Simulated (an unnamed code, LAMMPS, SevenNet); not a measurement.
## Ladder of methods for the lattice parameter a of antiferromagnetic bcc Cr

Reference value: 2.877 Å (measured, corrected for temperature and zero-point phonon effects; as tabulated in Levämäki et al. (2014), arXiv:1402.3671).

| level (code) | value (Å) | error (%) |
|---|---|---|
| Lennard-Jones jacobson2022 (LAMMPS) | 2.879 | +0.07 |
| SevenNet-0 (SevenNet) | 2.854 | -0.80 |
| PBE (unnamed code) | 2.866 | -0.38 |
| PBE-D4 (unnamed code) | 2.835 | -1.46 |
| HSE06 (unnamed code) | 3.056 | +6.22 |

Leaving aside Lennard-Jones jacobson2022, which can be fitted to such values or carry a doubt: Of these levels PBE (-0.38 %) comes nearest. HSE06 (+6.22 %) lies farthest from it. Of these only PBE lands within 0.5 %. HSE06's large miss comes with far larger moments: about 3.2 μB per atom, against 1.0 μB under PBE.

Spin-polarised runs: PBE (opposed moments), PBE-D4 (opposed moments), HSE06 (opposed moments). Lennard-Jones jacobson2022: the pair potential was fitted to the lattice constant and cohesive energy (Morse: the bulk modulus too), so those matches are no test. Lennard-Jones jacobson2022: pair potentials favour close packing, so symmetry can be all that holds this lattice. PBE, PBE-D4, HSE06: the commensurate order stands in for chromium's spin-density wave. HSE06: the run is for the same bcc lattice and order as PBE's, but in a high-moment state with a much larger cell. Cutoffs and k meshes differ between the levels. The unnamed code's density-functional and Hartree–Fock values are scalar-relativistic unless marked +SOC, with PAW data made under PBE.

Empirical potentials (Lennard-Jones jacobson2022) are fitted to chosen data, which need not cover the solid at hand: agreement can be built in, and what lay outside the fit can be far off. Machine-learned potentials (SevenNet-0) are trained on DFT data, which may include these solids.

Differences are worked out from the printed values.

The unnamed code is a program for electronic structure.
